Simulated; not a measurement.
According to r²SCAN (plane waves, PAW), TiOs in the CsCl type structure (Pm-3m) relaxes to a = 3.080 Å. Its formation energy from the elements is -0.81 eV/atom, with no fitted shifts.

Electronic character: metallic (no gap). Gap from r²SCAN with spin–orbit coupling: none (metallic).

The bulk modulus is 2630 kbar. Bader charges are Os -1.53, Ti +1.53 e.

Measured, for comparison: ΔH_f (eV/atom) -0.71 [room temperature; 298 K; as given in Amanda Wang, Ryan Kingsbury, Matthew McDermott et al., Scientific Reports (2021), doi:10.1038/s41598-021-94550-5] against -0.81. The calculation is for a static lattice.

The workflow started from an entry of the Crystallography Open Database (COD). Whether it is the stable phase at ambient conditions was not checked. The cell was relaxed with r²SCAN under the symmetry of its start; whether a distortion lowers the energy is not shown. The run is not spin-polarised. The references are the lowest solids computed at this level, not always the standard phases. Scalar-relativistic: spin–orbit coupling is off unless named, which matters more the heavier the elements.

Potentials: the later of the program's two PAW sets.
